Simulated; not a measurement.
# C4H12N2: single points with varied inputs

Aim: run C4H12N2 under a spread of inputs, and see what each costs and gives.

Method: the settings change from run to run; program: unnamed code, Gaussian basis.

### Step 1. The geometry

An earlier PBE0-D4 in a triple-zeta def2 set relaxation fixed the geometry.

SMILES `CCC(N)CN`, 18 atoms, charge 0, spin multiplicity 1.

Atoms are counted from 1 here; the program's logs count them from 0.

Bond lengths: C1–C2 1.518 Å, C1–H7 1.092 Å, C1–H8 1.091 Å, C1–H9 1.094 Å, C2–C3 1.522 Å, C2–H10 1.098 Å, C2–H11 1.095 Å, C3–N4 1.456 Å, C3–C5 1.532 Å, C3–H12 1.100 Å, N4–H13 1.012 Å, N4–H14 1.015 Å, C5–N6 1.450 Å, C5–H15 1.097 Å, C5–H16 1.096 Å, N6–H17 1.013 Å, N6–H18 1.012 Å. Angles: C2–C1–H7 111.3°, C2–C1–H8 110.7°, C2–C1–H9 110.9°, H7–C1–H8 108.5°, H7–C1–H9 107.7°, H8–C1–H9 107.6°, C1–C2–C3 113.7°, C1–C2–H10 109.9°, C1–C2–H11 110.1°, C3–C2–H10 108.3°, C3–C2–H11 108.6°, H10–C2–H11 105.9°, C2–C3–N4 109.5°, C2–C3–C5 110.5°, C2–C3–H12 108.1°, N4–C3–C5 114.3°, N4–C3–H12 106.4°, C5–C3–H12 107.7° and more.

### Step 2. SVWN5/def2-mTZVP

Options: atoms shaken by 0.15 Å, high accuracy.

Input file in.yaml:

```yaml
crystal:
  periodic: [false, false, false]
  atoms:
    - {symbol: C, position_ang: [-1.166455, 2.266189, -0.033648]}
    - {symbol: C, position_ang: [-1.123907, 0.555746, 0.284731]}
    - {symbol: C, position_ang: [0.173431, -0.116365, -0.037919]}
    - {symbol: N, position_ang: [1.234812, 0.598898, 0.624092]}
    - {symbol: C, position_ang: [0.118897, -1.567242, 0.013052]}
    - {symbol: N, position_ang: [1.449557, -2.540327, -0.262232]}
    - {symbol: H, position_ang: [-2.266351, 2.457016, 0.516700]}
    - {symbol: H, position_ang: [-0.110341, 2.359555, 0.271372]}
    - {symbol: H, position_ang: [-1.010662, 2.107389, -1.188334]}
    - {symbol: H, position_ang: [-0.892370, 0.720096, 1.238794]}
    - {symbol: H, position_ang: [-1.803928, -0.022856, -0.254074]}
    - {symbol: H, position_ang: [0.359563, -0.041392, -1.351590]}
    - {symbol: H, position_ang: [2.297222, 0.252399, 0.332573]}
    - {symbol: H, position_ang: [1.228135, 0.091166, 1.328731]}
    - {symbol: H, position_ang: [-0.321441, -1.838462, 0.943459]}
    - {symbol: H, position_ang: [-0.716430, -1.732143, -0.565398]}
    - {symbol: H, position_ang: [1.333165, -2.110784, -1.248114]}
    - {symbol: H, position_ang: [2.194703, -1.951105, 0.002088]}
basis:
  gaussian: {orbitals: def2-mTZVP}
hamiltonian: {xc: {name: SVWN5}}
accuracy: high
output: {forces: true}
```

Launch:

```
> dft run in.yaml --threads 2 --pin off --events-out ev --progress --plain --max-ram 22528MiB --backend cpu
```

What it wrote, shortened:

```text
Functional definition: SVWN5
  name "SVWN5"
  cite "Dirac, Proc. Camb. Phil. Soc. 26, 376 (1930) doi:10.1017/S0305004100016108"
  cite "Slater, Phys. Rev. 81, 385 (1951) doi:10.1103/PhysRev.81.385"
  cite "Vosko, Wilk & Nusair, Can. J. Phys. 58, 1200 (1980) doi:10.1139/p80-159"
[...]
3315 factors; integrals over basis functions are off by at most 2.1e-8 eV
[...]
mean field -7254.35068777 eV, -266.5924706000 hartree, gradient 6.7e-8 eV, S^2 0.000000; 0 other end points of the search recorded, 0 dependent functions left out
[...]
reference -7254.35069212 eV, -266.5924707598 hartree; 25, 25 occupied and 125, 125 virtual orbitals, 3315 factors
Total energy: -7254.35069212 eV, -266.5924707598 hartree
Atom 0 at    -1.166455     2.266189    -0.033648 Å, force    -1.233042    -5.123561    -1.563464 eV/Å
Atom 1 at    -1.123907     0.555746     0.284731 Å, force     2.363804     2.637791    -3.533842 eV/Å
Atom 2 at     0.173431    -0.116365    -0.037919 Å, force     2.074426     2.056233    -6.778089 eV/Å
Atom 3 at     1.234812     0.598898     0.624092 Å, force     3.466899     3.865575    -8.693335 eV/Å
Atom 4 at     0.118897    -1.567242     0.013052 Å, force     2.548664    -1.704384     2.926245 eV/Å
Atom 5 at     1.449557    -2.540327    -0.262232 Å, force    -5.210778     2.595560    -2.722062 eV/Å
Atom 6 at    -2.266351     2.457016     0.516700 Å, force     3.255423     0.474074    -1.653964 eV/Å
Atom 7 at    -0.110341     2.359555     0.271372 Å, force    -0.422112     1.353179     1.009984 eV/Å
Atom 8 at    -1.010662     2.107389    -1.188334 Å, force    -1.260491     1.305295     1.480019 eV/Å
Atom 9 at    -0.892370     0.720096     1.238794 Å, force    -1.140413    -0.410384     5.248067 eV/Å
Atom 10 at    -1.803928    -0.022856    -0.254074 Å, force    -2.491391    -0.805961     0.126571 eV/Å
Atom 11 at     0.359563    -0.041392    -1.351590 Å, force    -0.219028     0.621720     2.756539 eV/Å
Atom 12 at     2.297222     0.252399     0.332573 Å, force    -3.003128     1.246899    -0.238028 eV/Å
Atom 13 at     1.228135     0.091166     1.328731 Å, force    -0.024094    -5.419620    10.579608 eV/Å
Atom 14 at    -0.321441    -1.838462     0.943459 Å, force     0.054467    -0.715588     1.884320 eV/Å
Atom 15 at    -0.716430    -1.732143    -0.565398 Å, force    -1.586317    -1.605613    -2.453432 eV/Å
Atom 16 at     1.333165    -2.110784    -1.248114 Å, force     1.016603    -1.649439     0.277759 eV/Å
Atom 17 at     2.194703    -1.951105     0.002088 Å, force     1.810507     1.278224     1.347103 eV/Å
Dipole moment:     0.031414     0.030159     0.001951 e Å
```

Wall time 10 s (2 threads of AMD EPYC 7R13, shared host).

Largest force 11.887 eV/Å, dipole 0.21 D.

### Step 3. revPBE0/cc-pVTZ-DK

Set apart from the defaults: multiplicity 3, D3(BJ) with three-body dispersion.

Input file in.yaml:

```yaml
crystal:
  periodic: [false, false, false]
  atoms:
    - {symbol: C, position_ang: [-1.169738, 2.108788, -0.092482]}
    - {symbol: C, position_ang: [-1.100411, 0.638482, 0.277963]}
    - {symbol: C, position_ang: [0.164595, -0.056391, -0.206421]}
    - {symbol: N, position_ang: [1.326333, 0.549698, 0.427395]}
    - {symbol: C, position_ang: [0.056251, -1.571497, -0.004865]}
    - {symbol: N, position_ang: [1.185887, -2.369587, -0.438891]}
    - {symbol: H, position_ang: [-2.069074, 2.578605, 0.312326]}
    - {symbol: H, position_ang: [-0.298130, 2.643181, 0.287719]}
    - {symbol: H, position_ang: [-1.188190, 2.236260, -1.178625]}
    - {symbol: H, position_ang: [-1.160085, 0.525261, 1.368684]}
    - {symbol: H, position_ang: [-1.968652, 0.107694, -0.127205]}
    - {symbol: H, position_ang: [0.265742, 0.130480, -1.285476]}
    - {symbol: H, position_ang: [2.186030, 0.165426, 0.056486]}
    - {symbol: H, position_ang: [1.317610, 0.367421, 1.425750]}
    - {symbol: H, position_ang: [-0.108672, -1.770740, 1.061620]}
    - {symbol: H, position_ang: [-0.836370, -1.936460, -0.525094]}
    - {symbol: H, position_ang: [1.371052, -2.230175, -1.425079]}
    - {symbol: H, position_ang: [2.025833, -2.116456, 0.066216]}
basis:
  gaussian: {orbitals: cc-pVTZ-DK}
magnetization: {spin_polarized: true, initial_magnetization: 2}
hamiltonian: {xc: {name: revPBE0}, dispersion: d3bjatm}
output: {forces: true}
```

Launch:

```
> dft run in.yaml --threads 2 --pin off --events-out ev --progress --plain --max-ram 22528MiB --backend cuda --devices 0, --max-vram 18GiB
```

What it wrote, shortened:

```text
Functional definition: revPBE0
  name "revPBE0"
  cite "Zhang & Yang, Phys. Rev. Lett. 80, 890 (1998) doi:10.1103/PhysRevLett.80.890"
  cite "Adamo & Barone, J. Chem. Phys. 110, 6158 (1999) doi:10.1063/1.478522"
  cite "Perdew, Burke & Ernzerhof, Phys. Rev. Lett. 77, 3865 (1996) doi:10.1103/PhysRevLett.77.3865"
[...]
1772 factors; their error is unknown
[...]
mean field -7320.77679960 eV, -269.0335851846 hartree, gradient 2.5e-6 eV, S^2 2.006200; 4 other end points of the search recorded, 0 dependent functions left out
[...]
reference -7320.77684977 eV, -269.0335870282 hartree; 26, 24 occupied and 322, 324 virtual orbitals, 1772 factors
Total energy: -7321.62039210 eV, -269.0645866373 hartree
Relativity: scalar
Atom 0 at    -1.169738     2.108788    -0.092482 Å, force     0.161786     0.132669    -0.206190 eV/Å
[...]
Atom 8 at    -1.188190     2.236260    -1.178625 Å, force     0.006009     0.009695     0.031377 eV/Å
Atom 9 at    -1.160085     0.525261     1.368684 Å, force    -0.014888     0.004532    -0.089378 eV/Å
Atom 10 at    -1.968652     0.107694    -0.127205 Å, force    -0.013782     0.039735    -0.041236 eV/Å
Atom 11 at     0.265742     0.130480    -1.285476 Å, force     0.070604    -0.242375     0.172608 eV/Å
Atom 12 at     2.186030     0.165426     0.056486 Å, force     0.930633    -0.153059    -0.382171 eV/Å
Atom 13 at     1.317610     0.367421     1.425750 Å, force     0.091239     0.232205     0.155575 eV/Å
Atom 14 at    -0.108672    -1.770740     1.061620 Å, force     0.152579     0.204477    -0.104042 eV/Å
Atom 15 at    -0.836370    -1.936460    -0.525094 Å, force     0.083376     0.314092    -0.262892 eV/Å
Atom 16 at     1.371052    -2.230175    -1.425079 Å, force     0.063349    -0.488311    -1.024176 eV/Å
Atom 17 at     2.025833    -2.116456     0.066216 Å, force     1.399122    -0.199609     1.013717 eV/Å
Dipole moment:    -0.711938     0.146800     0.136495 e Å
```

Run time: 15 s. Hardware: 1 × H100 (card shared with other runs) with 2 threads of AMD EPYC 7R13, shared host; peak host memory 1 GiB.

Largest force 3.268 eV/Å, dipole 3.55 D, ⟨S²⟩ 2.006.

### Step 4. wPBEh/def2-TZVP

Options: atoms shaken by 0.15 Å, density fitting with cc-pVTZ-jkfit.

Input file in.yaml:

```yaml
crystal:
  periodic: [false, false, false]
  atoms:
    - {symbol: C, position_ang: [-1.300806, 1.846166, -0.274336]}
    - {symbol: C, position_ang: [-1.158489, 0.654953, 0.110657]}
    - {symbol: C, position_ang: [0.269379, 0.104416, -0.189701]}
    - {symbol: N, position_ang: [1.185884, 0.445584, 0.677918]}
    - {symbol: C, position_ang: [0.048721, -1.735610, 0.079833]}
    - {symbol: N, position_ang: [1.274094, -2.305867, -0.547491]}
    - {symbol: H, position_ang: [-2.006263, 2.878361, 0.572528]}
    - {symbol: H, position_ang: [-0.120746, 2.709289, 0.513601]}
    - {symbol: H, position_ang: [-1.303943, 1.998721, -1.182845]}
    - {symbol: H, position_ang: [-1.115342, 0.233424, 1.419720]}
    - {symbol: H, position_ang: [-1.927094, 0.062565, -0.221468]}
    - {symbol: H, position_ang: [0.321939, 0.051197, -1.466024]}
    - {symbol: H, position_ang: [1.944582, 0.124417, -0.054277]}
    - {symbol: H, position_ang: [1.279583, 0.275698, 1.427405]}
    - {symbol: H, position_ang: [0.030468, -1.539948, 0.915914]}
    - {symbol: H, position_ang: [-1.008176, -1.931589, -0.683015]}
    - {symbol: H, position_ang: [1.237695, -2.282682, -1.358506]}
    - {symbol: H, position_ang: [2.223902, -2.127574, 0.214297]}
basis:
  gaussian: {orbitals: def2-TZVP, fitting: {mean_field: cc-pVTZ-jkfit}}
hamiltonian: {xc: {name: wPBEh}}
```

Launch:

```
> dft run in.yaml --threads 2 --pin off --events-out ev --progress --plain --max-ram 22528MiB --backend cpu
```

What it wrote, shortened:

```text
Functional definition: wPBEh
  name "wPBEh"
  cite "Heyd, Scuseria & Ernzerhof, J. Chem. Phys. 118, 8207 (2003) doi:10.1063/1.1564060"
  cite "Krukau, Vydrov, Izmaylov & Scuseria, J. Chem. Phys. 125, 224106 (2006) doi:10.1063/1.2404663"
  cite "Heyd & Scuseria, J. Chem. Phys. 120, 7274 (2004) doi:10.1063/1.1668634"
  cite "Ernzerhof & Perdew, J. Chem. Phys. 109, 3313 (1998) doi:10.1063/1.476928"
  cite "Perdew, Burke & Ernzerhof, Phys. Rev. Lett. 77, 3865 (1996) doi:10.1103/PhysRevLett.77.3865"
  parent pbe
[...]
834 factors; integrals over basis functions are off by at most 4.8e-1 eV
834 factors; integrals over basis functions are off by at most 1.8e-7 eV
[...]
mean field -7301.57384773 eV, -268.3278897196 hartree, gradient 6.4e-5 eV, S^2 0.000000; 0 other end points of the search recorded, 0 dependent functions left out
reference -7301.57389431 eV, -268.3278914315 hartree; 25, 25 occupied and 233, 233 virtual orbitals, 834 factors
Total energy: -7301.57389431 eV, -268.3278914315 hartree
```

It took 6.5 s on 2 threads of AMD EPYC 7R13, shared host; peak memory 0.91 GiB.

### Step 5. r2SCAN0/x2c-TZVPPall

This run has a grid of angular degree 47, the search for lower states set to full.

Input file in.yaml:

```yaml
crystal:
  periodic: [false, false, false]
  atoms:
    - {symbol: C, position_ang: [-1.169738, 2.108788, -0.092482]}
    - {symbol: C, position_ang: [-1.100411, 0.638482, 0.277963]}
    - {symbol: C, position_ang: [0.164595, -0.056391, -0.206421]}
    - {symbol: N, position_ang: [1.326333, 0.549698, 0.427395]}
    - {symbol: C, position_ang: [0.056251, -1.571497, -0.004865]}
    - {symbol: N, position_ang: [1.185887, -2.369587, -0.438891]}
    - {symbol: H, position_ang: [-2.069074, 2.578605, 0.312326]}
    - {symbol: H, position_ang: [-0.298130, 2.643181, 0.287719]}
    - {symbol: H, position_ang: [-1.188190, 2.236260, -1.178625]}
    - {symbol: H, position_ang: [-1.160085, 0.525261, 1.368684]}
    - {symbol: H, position_ang: [-1.968652, 0.107694, -0.127205]}
    - {symbol: H, position_ang: [0.265742, 0.130480, -1.285476]}
    - {symbol: H, position_ang: [2.186030, 0.165426, 0.056486]}
    - {symbol: H, position_ang: [1.317610, 0.367421, 1.425750]}
    - {symbol: H, position_ang: [-0.108672, -1.770740, 1.061620]}
    - {symbol: H, position_ang: [-0.836370, -1.936460, -0.525094]}
    - {symbol: H, position_ang: [1.371052, -2.230175, -1.425079]}
    - {symbol: H, position_ang: [2.025833, -2.116456, 0.066216]}
basis:
  gaussian: {orbitals: x2c-TZVPPall, final_grid: {core_spheres: 20, valence_spheres: 16, degree: 47}}
hamiltonian: {xc: {name: r2SCAN0}}
scf: {lower_state_search: full}
output: {forces: true}
```

Launch:

```
> dft run in.yaml --threads 2 --pin off --events-out ev --progress --plain --max-ram 22528MiB --backend cuda --devices 0, --max-vram 18GiB
```

What it wrote, shortened:

```text
Functional definition: r2SCAN0
  name "r2SCAN0"
  cite "Bursch, Neugebauer, Ehlert & Grimme, J. Chem. Phys. 156, 134105 (2022) doi:10.1063/5.0086040"
  cite "Furness, Kaplan, Ning, Perdew & Sun, J. Phys. Chem. Lett. 11, 8208 (2020) doi:10.1021/acs.jpclett.0c02405"
  cite "Furness, Kaplan, Ning, Perdew & Sun, J. Phys. Chem. Lett. 11, 9248 (2020) doi:10.1021/acs.jpclett.0c03077"
  parent r2scan
[...]
1738 factors; their error is unknown
[...]
mean field -7324.88740695 eV, -269.1846472184 hartree, gradient 6.3e-5 eV, S^2 0.000000; 0 other end points of the search recorded, 0 dependent functions left out
[...]
reference -7324.88741787 eV, -269.1846476196 hartree; 25, 25 occupied and 329, 329 virtual orbitals, 1738 factors
Total energy: -7324.88741787 eV, -269.1846476196 hartree
Relativity: scalar
[...]
Atom 8 at    -1.188190     2.236260    -1.178625 Å, force     0.003908    -0.028450     0.178041 eV/Å
Atom 9 at    -1.160085     0.525261     1.368684 Å, force     0.020552     0.019045    -0.166768 eV/Å
Atom 10 at    -1.968652     0.107694    -0.127205 Å, force     0.137384     0.086314     0.060625 eV/Å
Atom 11 at     0.265742     0.130480    -1.285476 Å, force    -0.008464    -0.026820     0.163381 eV/Å
Atom 12 at     2.186030     0.165426     0.056486 Å, force    -0.206310     0.073369     0.099059 eV/Å
Atom 13 at     1.317610     0.367421     1.425750 Å, force     0.007984     0.019488    -0.232272 eV/Å
Atom 14 at    -0.108672    -1.770740     1.061620 Å, force     0.034447     0.033662    -0.160999 eV/Å
Atom 15 at    -0.836370    -1.936460    -0.525094 Å, force     0.151923     0.063107     0.079371 eV/Å
Atom 16 at     1.371052    -2.230175    -1.425079 Å, force    -0.034867    -0.010658     0.240505 eV/Å
Atom 17 at     2.025833    -2.116456     0.066216 Å, force    -0.203389    -0.045517    -0.133600 eV/Å
Dipole moment:     0.090184     0.008766    -0.005313 e Å
```

It took 5 s on 1 × H100 (card shared with other runs) with 2 threads of AMD EPYC 7R13, shared host; peak host memory 0.96 GiB.

Largest force 0.248 eV/Å, dipole 0.44 D.

### Step 6. r2SCAN50/cc-pVTZ-DK

Options: charge +1, multiplicity 2, atoms shaken by 0.08 Å.

Input file in.yaml:

```yaml
crystal:
  periodic: [false, false, false]
  atoms:
    - {symbol: C, position_ang: [-1.004811, 2.000659, -0.213588]}
    - {symbol: C, position_ang: [-0.924890, 0.699515, 0.347214]}
    - {symbol: C, position_ang: [0.098689, -0.130295, -0.183255]}
    - {symbol: N, position_ang: [1.357719, 0.562641, 0.426194]}
    - {symbol: C, position_ang: [0.231627, -1.570581, 0.078579]}
    - {symbol: N, position_ang: [1.168313, -2.425659, -0.465975]}
    - {symbol: H, position_ang: [-2.047843, 2.642183, 0.432611]}
    - {symbol: H, position_ang: [-0.313874, 2.691619, 0.170020]}
    - {symbol: H, position_ang: [-1.169992, 2.279692, -1.191719]}
    - {symbol: H, position_ang: [-1.066524, 0.419788, 1.453889]}
    - {symbol: H, position_ang: [-2.032554, 0.087262, 0.002891]}
    - {symbol: H, position_ang: [0.296625, 0.186705, -1.260757]}
    - {symbol: H, position_ang: [2.159922, 0.113700, 0.165878]}
    - {symbol: H, position_ang: [1.315449, 0.406023, 1.444687]}
    - {symbol: H, position_ang: [-0.194310, -1.820727, 1.204231]}
    - {symbol: H, position_ang: [-0.912658, -1.839806, -0.622354]}
    - {symbol: H, position_ang: [1.392375, -2.188804, -1.371859]}
    - {symbol: H, position_ang: [1.997534, -2.112615, -0.031825]}
basis:
  gaussian: {orbitals: cc-pVTZ-DK}
total_charge: 1
magnetization: {spin_polarized: true, initial_magnetization: 1}
hamiltonian: {xc: {name: r2SCAN50}}
output: {forces: true}
```

Same command.

What it wrote, shortened:

```text
Functional definition: r2SCAN50
  name "r2SCAN50"
  cite "Bursch, Neugebauer, Ehlert & Grimme, J. Chem. Phys. 156, 134105 (2022) doi:10.1063/5.0086040"
  cite "Furness, Kaplan, Ning, Perdew & Sun, J. Phys. Chem. Lett. 11, 8208 (2020) doi:10.1021/acs.jpclett.0c02405"
  cite "Furness, Kaplan, Ning, Perdew & Sun, J. Phys. Chem. Lett. 11, 9248 (2020) doi:10.1021/acs.jpclett.0c03077"
  parent r2scan
[...]
1910 factors; their error is unknown
[...]
mean field -7310.52385890 eV, -268.6567965636 hartree, gradient 5.0e-5 eV, S^2 0.768059; 2 other end points of the search recorded, 0 dependent functions left out
[...]
reference -7310.52386772 eV, -268.6567968875 hartree; 25, 24 occupied and 323, 324 virtual orbitals, 1910 factors
Total energy: -7310.52386772 eV, -268.6567968875 hartree
Relativity: scalar
[...]
Atom 8 at    -1.169992     2.279692    -1.191719 Å, force    -0.344571    -0.708542    -2.154959 eV/Å
Atom 9 at    -1.066524     0.419788     1.453889 Å, force     0.549981     1.685387    -1.443176 eV/Å
Atom 10 at    -2.032554     0.087262     0.002891 Å, force     3.270559     1.746947     0.759953 eV/Å
Atom 11 at     0.296625     0.186705    -1.260757 Å, force    -0.683677    -1.243177     1.179295 eV/Å
Atom 12 at     2.159922     0.113700     0.165878 Å, force     2.988025    -0.546530    -1.367594 eV/Å
Atom 13 at     1.315449     0.406023     1.444687 Å, force     0.033383     1.189306    -0.383757 eV/Å
Atom 14 at    -0.194310    -1.820727     1.204231 Å, force     1.811286     0.458142    -2.965414 eV/Å
Atom 15 at    -0.912658    -1.839806    -0.622354 Å, force     2.956872     0.792615     2.122451 eV/Å
Atom 16 at     1.392375    -2.188804    -1.371859 Å, force    -0.297310     0.184147    -2.661647 eV/Å
Atom 17 at     1.997534    -2.112615    -0.031825 Å, force     1.442606    -1.116147     0.915876 eV/Å
Dipole moment:     0.566592     0.080675     0.134120 e Å
```

It took 13 s on 1 × H100 (card shared with other runs) with 2 threads of AMD EPYC 7R13, shared host; peak host memory 1.1 GiB.

Largest force 9.189 eV/Å, ⟨S²⟩ 0.768.

### Step 7. BHLYP/def2-mTZVP

Set apart from the defaults: charge +1, multiplicity 2, atoms shaken by 0.08 Å, the search for lower states set to light.

Input file in.yaml:

```yaml
crystal:
  periodic: [false, false, false]
  atoms:
    - {symbol: C, position_ang: [-1.135488, 2.197173, -0.227652]}
    - {symbol: C, position_ang: [-1.114484, 0.589830, 0.289553]}
    - {symbol: C, position_ang: [0.178700, 0.026271, -0.230162]}
    - {symbol: N, position_ang: [1.328395, 0.633224, 0.483163]}
    - {symbol: C, position_ang: [0.201499, -1.596054, -0.061536]}
    - {symbol: N, position_ang: [1.195781, -2.353808, -0.419160]}
    - {symbol: H, position_ang: [-2.116621, 2.731277, 0.205489]}
    - {symbol: H, position_ang: [-0.439539, 2.620562, 0.240708]}
    - {symbol: H, position_ang: [-1.203555, 2.145847, -1.270613]}
    - {symbol: H, position_ang: [-1.248493, 0.634452, 1.350034]}
    - {symbol: H, position_ang: [-1.977417, 0.097366, -0.225705]}
    - {symbol: H, position_ang: [0.308434, 0.078473, -1.233689]}
    - {symbol: H, position_ang: [2.155267, 0.144132, 0.108427]}
    - {symbol: H, position_ang: [1.288237, 0.351668, 1.445086]}
    - {symbol: H, position_ang: [-0.127369, -1.777109, 0.970697]}
    - {symbol: H, position_ang: [-0.841745, -1.735665, -0.475308]}
    - {symbol: H, position_ang: [1.304109, -2.257007, -1.353139]}
    - {symbol: H, position_ang: [1.991272, -2.092226, 0.183660]}
basis:
  gaussian: {orbitals: def2-mTZVP}
total_charge: 1
magnetization: {spin_polarized: true, initial_magnetization: 1}
hamiltonian: {xc: {name: BHLYP}}
scf: {lower_state_search: light}
output: {forces: true}
```

Launch:

```
> dft run in.yaml --threads 2 --pin off --events-out ev --progress --plain --max-ram 22528MiB --backend cpu
```

What it wrote, shortened:

```text
Functional definition: BHLYP
  name "BHLYP"
  cite "Becke, J. Chem. Phys. 98, 1372 (1993) doi:10.1063/1.464304"
  cite "Becke, Phys. Rev. A 38, 3098 (1988) doi:10.1103/PhysRevA.38.3098"
  cite "Lee, Yang & Parr, Phys. Rev. B 37, 785 (1988) doi:10.1103/PhysRevB.37.785"
[...]
1447 factors; integrals over basis functions are off by at most 1.2e-3 eV
[...]
mean field -7310.26297077 eV, -268.6472091015 hartree, gradient 6.0e-5 eV, S^2 0.759818; 2 other end points of the search recorded, 0 dependent functions left out
[...]
reference -7310.26316787 eV, -268.6472163451 hartree; 25, 24 occupied and 125, 126 virtual orbitals, 1447 factors
Total energy: -7310.26316787 eV, -268.6472163451 hartree
Atom 0 at    -1.135488     2.197173    -0.227652 Å, force    -8.448159    -4.774716     0.225663 eV/Å
Atom 1 at    -1.114484     0.589830     0.289553 Å, force    -1.246274     2.223999    -2.618448 eV/Å
[...]
Atom 8 at    -1.203555     2.145847    -1.270613 Å, force     0.469899     0.656154    -1.184017 eV/Å
Atom 9 at    -1.248493     0.634452     1.350034 Å, force     0.210040    -0.561493     0.377585 eV/Å
Atom 10 at    -1.977417     0.097366    -0.225705 Å, force     0.812943     0.428803     0.880762 eV/Å
Atom 11 at     0.308434     0.078473    -1.233689 Å, force     0.250385     0.766537    -2.902121 eV/Å
Atom 12 at     2.155267     0.144132     0.108427 Å, force    -0.145340     1.354895     0.291016 eV/Å
Atom 13 at     1.288237     0.351668     1.445086 Å, force    -0.121228     0.658026     0.665160 eV/Å
Atom 14 at    -0.127369    -1.777109     0.970697 Å, force     1.075698     0.495333     0.173569 eV/Å
Atom 15 at    -0.841745    -1.735665    -0.475308 Å, force     1.723564    -0.372438    -0.934003 eV/Å
Atom 16 at     1.304109    -2.257007    -1.353139 Å, force     1.608983    -0.649003    -3.652278 eV/Å
Atom 17 at     1.991272    -2.092226     0.183660 Å, force    -0.036123    -1.455620    -1.071588 eV/Å
Dipole moment:     0.492965    -0.603956    -0.034896 e Å
```

It took 8.5 s on 2 threads of AMD EPYC 7R13, shared host.

Largest force 9.707 eV/Å, ⟨S²⟩ 0.760.

(Part 1 of 2 ends here.)
